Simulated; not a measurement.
# B₂ (quintet): one geometry, many settings

What do other methods and options give for B₂ (quintet) at this geometry, and how long do they take?

The runs use an electronic-structure code, Gaussian basis; the settings change from run to run.

17 further runs of the same task are left out: 3 for a known fault of the program, 5 that didn't finish, 9 set aside as unsound or not needed.

## 1. The geometry

The geometry is a PBE0/def2-TZVP stationary point (not a proven minimum) of the parent state, kept for this charge and spin.

2 atoms, charge 0, spin multiplicity 5.

Atoms are counted from 1 here; the program's logs count them from 0.

Bond lengths: B1–B2 1.562 Å.

## 2. MRCISD+Q(relaxed)(6,5)/cc-pVDZ

in.yaml reads:

```yaml
crystal:
  periodic: [false, false, false]
  atoms:
    - {symbol: B, position_ang: [0.000000, 0.000000, 0.000000]}
    - {symbol: B, position_ang: [0.000000, 0.000000, 1.561787]}
basis:
  gaussian: {orbitals: cc-pVDZ}
magnetization: {spin_polarized: false, initial_magnetization: 4}
correlation: {method: fic_mrcisd_q_relaxed, electrons: all, active_space: {window: {electrons: 6, orbitals: 5}, states: [{multiplicity: 5, weights: [1, 0.5]}], root: 1}}
scf: {lower_state_search: off}
```

Started as:

```console
> dft run in.yaml --threads 1 --pin off --events-out ev --progress --plain --max-ram 2393MiB
```

Output (excerpt; [...] marks lines left out):

```text
Functional definition: HF
  name "HF"
  cite "Fock, Z. Phys. 61, 126 (1930) doi:10.1007/BF01340294"
  parent pbe
[...]
488 factors; integrals over basis functions are off by at most 1.5e-7 eV
[...]
mean field -1337.79067087 eV, -49.1629003673 hartree, gradient 2.0e-6 eV, S^2 6.000000; 0 other end points of the search recorded, 0 dependent functions left out
reference -1337.79067087 eV, -49.1629003673 hartree; 7, 3 occupied and 21, 25 virtual orbitals, 488 factors
state -1337.75551690 eV, -49.1616084829 hartree
state -1329.81087237 eV, -48.8696481814 hartree
contracted CI cycle   1: correlation 0.00000000 eV, 0.0000000000 hartree, residual 1.17e1 eV
contracted CI cycle   2: correlation -2.53193310 eV, -0.0930468252 hartree, residual 2.34e0 eV
contracted CI cycle   3: correlation -2.65507278 eV, -0.0975721251 hartree, residual 8.88e-1 eV
contracted CI cycle   4: correlation -2.67613000 eV, -0.0983459635 hartree, residual 3.50e-1 eV
contracted CI cycle   5: correlation -2.67860021 eV, -0.0984367422 hartree, residual 1.48e-1 eV
contracted CI cycle   6: correlation -2.67889757 eV, -0.0984476699 hartree, residual 6.71e-2 eV
contracted CI cycle   7: correlation -2.67894364 eV, -0.0984493629 hartree, residual 2.27e-2 eV
contracted CI cycle   8: correlation -2.67894808 eV, -0.0984495261 hartree, residual 6.20e-3 eV
contracted CI cycle   9: correlation -2.67894855 eV, -0.0984495433 hartree, residual 1.93e-3 eV
contracted CI cycle  10: correlation -2.67894859 eV, -0.0984495447 hartree, residual 5.22e-4 eV
state -1337.75551690 eV, -49.1616084829 hartree; corrected -1340.63325447 eV, -49.2673633879 hartree
contracted CI cycle   1: correlation 0.00000000 eV, 0.0000000000 hartree, residual 1.17e1 eV
contracted CI cycle   2: correlation -3.22824389 eV, -0.1186357749 hartree, residual 2.73e0 eV
contracted CI cycle   3: correlation -3.49290573 eV, -0.1283619182 hartree, residual 1.54e0 eV
contracted CI cycle   4: correlation -3.56484212 eV, -0.1310055315 hartree, residual 9.10e-1 eV
contracted CI cycle   5: correlation -3.57751933 eV, -0.1314714104 hartree, residual 3.41e-1 eV
contracted CI cycle   6: correlation -3.57874089 eV, -0.1315163018 hartree, residual 1.09e-1 eV
contracted CI cycle   7: correlation -3.57885578 eV, -0.1315205242 hartree, residual 3.00e-2 eV
contracted CI cycle   8: correlation -3.57886766 eV, -0.1315209607 hartree, residual 9.20e-3 eV
contracted CI cycle   9: correlation -3.57886862 eV, -0.1315209961 hartree, residual 3.48e-3 eV
contracted CI cycle  10: correlation -3.57886873 eV, -0.1315209999 hartree, residual 1.25e-3 eV
contracted CI cycle  11: correlation -3.57886874 eV, -0.1315210004 hartree, residual 3.77e-4 eV
contracted CI cycle  12: correlation -3.57886874 eV, -0.1315210004 hartree, residual 1.04e-4 eV
state -1329.81087237 eV, -48.8696481814 hartree; corrected -1334.53802474 eV, -49.0433678267 hartree
Total energy: -1334.53802474 eV, -49.0433678267 hartree
Checks for a lower state left out: stability, starts, cluster_reference, orbital_swaps, neighbouring_geometries, increment
```

Run time: 1.1 s. Hardware: 1 thread of Intel Xeon Platinum 8375C at 2.90GHz, shared host.

From the report: 2 determinants; active occupations (of the averaged states) 1.67, 1.33, 1.00, 1.00, 1.00.

## 3. CCSD(T)/cc-pVDZ

in.yaml reads:

```yaml
crystal:
  periodic: [false, false, false]
  atoms:
    - {symbol: B, position_ang: [0.000000, 0.000000, 0.000000]}
    - {symbol: B, position_ang: [0.000000, 0.000000, 1.561787]}
basis:
  gaussian: {orbitals: cc-pVDZ, fitting: {mean_field: def2-universal-jkfit}}
magnetization: {spin_polarized: true, initial_magnetization: 4}
hamiltonian: {xc: {name: PBE0}, pseudopotentials: {relativity: none}}
correlation: {method: ccsd_t, electrons: outside_noble_gas}
```

The command is unchanged.

Output (excerpt; [...] marks lines left out):

```text
Functional definition: PBE0
  name "PBE0"
  cite "Adamo & Barone, J. Chem. Phys. 110, 6158 (1999) doi:10.1063/1.478522"
  cite "Perdew, Burke & Ernzerhof, Phys. Rev. Lett. 77, 3865 (1996) doi:10.1103/PhysRevLett.77.3865"
  parent pbe
[...]
150 factors; integrals over basis functions are off by at most 3.9e-2 eV
[...]
mean field -1342.90190057 eV, -49.3507345944 hartree, gradient 7.0e-7 eV, S^2 6.000487; 0 other end points of the search recorded, 0 dependent functions left out
2 core orbitals not correlated: weight in the atoms' cores, before any rotation towards them, 1.000 or more for the frozen orbitals, at most 0.000 for the correlated occupied ones
reference -1337.67871016 eV, -49.1587858872 hartree; 5, 1 occupied and 21, 25 virtual orbitals, 150 factors
second order -2.20195509 eV of doubles, -0.06236204 eV of singles
cycle   1  -2.59651670 eV  change   -3.3e-1 eV  update   4.7e-2
[...]
cycle   9  -2.72628556 eV  change   -2.0e-6 eV  update   1.8e-6
perturbative correction -0.10780938 eV, -0.0039619216 hartree
Total energy: -1340.51280510 eV, -49.2629369553 hartree
```

Run time: 0.54 s. Hardware: 1 thread of Intel Xeon Platinum 8375C at 2.90GHz, shared host.

From the report: ⟨S²⟩ of the determinant 6.000 (pure quintet: 6.00); correlation -2.8341 eV; T1 0.012; largest double amplitude 0.09. The orbitals are Kohn-Sham ones, so correlation energy and T1 don't compare with those on Hartree-Fock orbitals.

## 4. CCSDT(Q)/B on UHF/cc-pVDZ

in.yaml reads:

```yaml
crystal:
  periodic: [false, false, false]
  atoms:
    - {symbol: B, position_ang: [0.000000, 0.000000, 0.000000]}
    - {symbol: B, position_ang: [0.000000, 0.000000, 1.561787]}
basis:
  gaussian: {orbitals: cc-pVDZ}
magnetization: {spin_polarized: true, initial_magnetization: 4}
hamiltonian: {pseudopotentials: {relativity: none}}
correlation: {method: ccsdt_q_b, electrons: valence}
output: {forces: true}
```

Same command.

Output (excerpt; [...] marks lines left out):

```text
Functional definition: HF
  name "HF"
  cite "Fock, Z. Phys. 61, 126 (1930) doi:10.1007/BF01340294"
  parent pbe
[...]
488 factors; integrals over basis functions are off by at most 1.5e-7 eV
[...]
mean field -1337.80042514 eV, -49.1632588301 hartree, gradient 1.2e-6 eV, S^2 6.000810; 0 other end points of the search recorded, 0 dependent functions left out
2 core orbitals not correlated: weight in the atoms' cores, before any rotation towards them, 1.000 or more for the frozen orbitals, at most 0.000 for the correlated occupied ones
reference -1337.80042514 eV, -49.1632588301 hartree; 5, 1 occupied and 21, 25 virtual orbitals, 488 factors
second order -2.08244952 eV of doubles, -0.00000000 eV of singles
cycle   1  -2.45611149 eV  change   -3.7e-1 eV  update   6.2e-2
[...]
cycle  13  -2.76656823 eV  change    4.7e-7 eV  update   2.0e-7
perturbative correction -0.00612675 eV, -0.0002251540 hartree
[...]
Total energy: -1340.57312012 eV, -49.2651534913 hartree
Atom 0 at     0.000000     0.000000     0.000000 Å, force     0.000000     0.000000     0.168484 eV/Å
Atom 1 at     0.000000     0.000000     1.561787 Å, force     0.000000    -0.000000    -0.168484 eV/Å
Dipole moment:    -0.000000    -0.000000    -0.000000 e Å
```

Wall time 12 s (1 thread of Intel Xeon Platinum 8375C at 2.90GHz, shared host).

From the report: ⟨S²⟩ of the determinant 6.001 (pure quintet: 6.00); correlation -2.7727 eV; T1 0.024; largest double amplitude 0.10.

## 5. CISD/cc-pVDZ

in.yaml reads:

```yaml
crystal:
  periodic: [false, false, false]
  atoms:
    - {symbol: B, position_ang: [0.000000, 0.000000, 0.000000]}
    - {symbol: B, position_ang: [0.000000, 0.000000, 1.561787]}
basis:
  gaussian: {orbitals: cc-pVDZ}
magnetization: {spin_polarized: false, initial_magnetization: 4}
correlation: {active_space: {ras: {orbitals: [1, 4, 21], electrons: 6, max_holes: 2, max_particles: 2}, fixed_orbitals: true}}
scf: {lower_state_search: full}
```

Same command.

Output:

```text
Functional definition: HF
  name "HF"
  cite "Fock, Z. Phys. 61, 126 (1930) doi:10.1007/BF01340294"
  parent pbe
  exchange = exact_x
  correlation = 0
266 factors; integrals over basis functions are off by at most 1.4e-3 eV
mean field evaluation 1: about -1336.7984 eV, gradient 8.3e0 eV
mean field evaluation 2: about -1336.8026 eV, gradient 8.3e0 eV
mean field evaluation 4: about -1337.7799 eV, gradient 7.5e-1 eV
mean field evaluation 8: about -1337.7907 eV, gradient 5.8e-4 eV
mean field evaluation 16: about -1299.9497 eV, gradient 5.5e1 eV
mean field evaluation 32: about -1337.7905 eV, gradient 1.1e-1 eV
mean field evaluation 64: about -1337.7705 eV, gradient 4.3e-1 eV
mean field -1337.79066010 eV, -49.1628999715 hartree, gradient 2.4e-6 eV, S^2 6.000000; 5 other end points of the search recorded, 0 dependent functions left out
reference -1337.79066010 eV, -49.1628999715 hartree; 7, 3 occupied and 21, 25 virtual orbitals, 266 factors
state -1340.42610327 eV, -49.2597507219 hartree
Total energy: -1340.42610327 eV, -49.2597507219 hartree
```

It took 1.2 s on 1 thread of Intel Xeon Platinum 8375C at 2.90GHz, shared host.

From the report: 1,734 determinants.

## 6. CCSDT/def2-mTZVP

in.yaml reads:

```yaml
crystal:
  periodic: [false, false, false]
  atoms:
    - {symbol: B, position_ang: [0.000000, 0.000000, 0.000000]}
    - {symbol: B, position_ang: [0.000000, 0.000000, 1.561787]}
basis:
  gaussian: {orbitals: def2-mTZVP, point_charges: [{charge: -0.50, position_ang: [4.761, -0.439, -0.169]}]}
magnetization: {spin_polarized: true, initial_magnetization: 4}
hamiltonian: {xc: {name: PBE}}
correlation: {method: ccsdt, electrons: valence}
scf: {omitted_lower_state_checks: [cluster_reference]}
output: {forces: true}
```

Same command.

Output (excerpt; [...] marks lines left out):

```text
Functional definition: PBE
  name "PBE"
  cite "Perdew, Burke & Ernzerhof, Phys. Rev. Lett. 77, 3865 (1996) doi:10.1103/PhysRevLett.77.3865"
  parent pbe
[...]
619 factors; integrals over basis functions are off by at most 9.9e-8 eV
[...]
mean field -1342.76581861 eV, -49.3457336745 hartree, gradient 3.7e-6 eV, S^2 6.000816; 0 other end points of the search recorded, 0 dependent functions left out
2 core orbitals not correlated: weight in the atoms' cores, before any rotation towards them, 1.000 or more for the frozen orbitals, at most 0.000 for the correlated occupied ones
reference -1337.70670226 eV, -49.1598145780 hartree; 5, 1 occupied and 31, 35 virtual orbitals, 619 factors
second order -2.34105869 eV of doubles, -0.14590690 eV of singles
cycle   1  -2.72447452 eV  change   -2.4e-1 eV  update   5.4e-2
[...]
cycle  13  -2.99258120 eV  change    7.0e-8 eV  update   3.1e-7
[...]
Total energy: -1340.69928346 eV, -49.2697899086 hartree
Atom 0 at     0.000000     0.000000     0.000000 Å, force     0.008644    -0.000797     1.220327 eV/Å
Atom 1 at     0.000000     0.000000     1.561787 Å, force    -0.000849     0.000078    -1.220325 eV/Å
Dipole moment:     0.052534    -0.004844    -0.024439 e Å
Checks for a lower state left out: cluster_reference
```

Wall time 19 s (1 thread of Intel Xeon Platinum 8375C at 2.90GHz, shared host); peak memory 0.31 GiB.

From the report: ⟨S²⟩ of the determinant 6.001 (pure quintet: 6.00); correlation -2.9926 eV; T1 0.013; largest double amplitude 0.09. The orbitals are Kohn-Sham ones, so correlation energy and T1 don't compare with those on Hartree-Fock orbitals.

## 7. The runs in one table


```tsv
level	correlated	functions	energy (eV)	from FCI (meV)	time
MRCISD+Q(relaxed)(6,5)/cc-pVDZ (excited root 1 of an average)	all	28	-1334.5380		1.1 s
CCSD(T)/cc-pVDZ (on PBE0 orbitals)	outside noble gas	28	-1340.5128		0.54 s
CCSDT(Q)/B on UHF/cc-pVDZ	valence	28	-1340.5731		12 s
CISD/cc-pVDZ	outside noble gas	28	-1340.4261	148.0	1.2 s
CCSDT/def2-mTZVP (beside a point charge, on PBE orbitals)	valence	38	-1340.6993		19 s
```

## 8. Outcome

```
quantity                                                            value
    runs                                                                5
quickest                       CCSD(T)/cc-pVDZ (on PBE0 orbitals), 0.54 s
 slowest  CCSDT/def2-mTZVP (beside a point charge, on PBE orbitals), 19 s
```

What this shows: Total energies in different bases, with other cores or another treatment of relativity can't be set against each other. CCSDT/def2-mTZVP (beside a point charge, on PBE orbitals) took 34 times as long as CCSD(T)/cc-pVDZ (on PBE0 orbitals); the jobs differ in more than the method.
